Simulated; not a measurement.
Te2Pt (P-3m1): measured values beside static-lattice DFT from the program (plane waves, PAW), each functional on its own relaxed cell.

Basis and source of the measured values:
- a, c: temperature not stated; as given in arXiv:2312.15371

```csv
quantity,measured,r²SCAN,r²SCAN+D4
a (Å),4.026,4.048,4.043
c (Å),5.221,5.496,5.320
```

Where the basis is not the static lattice, differences also hold thermal and zero-point effects, which the calculations leave out.

Weakly bound layers, chains or molecules computed without a dispersion correction, so cells and soft constants are ill determined: Te2Pt, P-3m1 (Te on 2d, Pt on 1a) with r²SCAN. All cells were relaxed under the symmetry of their starts (and spin orders); stability against distortions was not tested throughout. Rows with no word on spin ran without spin polarisation. Scalar-relativistic: spin–orbit coupling is off unless named, which matters more the heavier the elements.

Potentials: the later of the program's two PAW sets.

The program is a plane-wave DFT code.
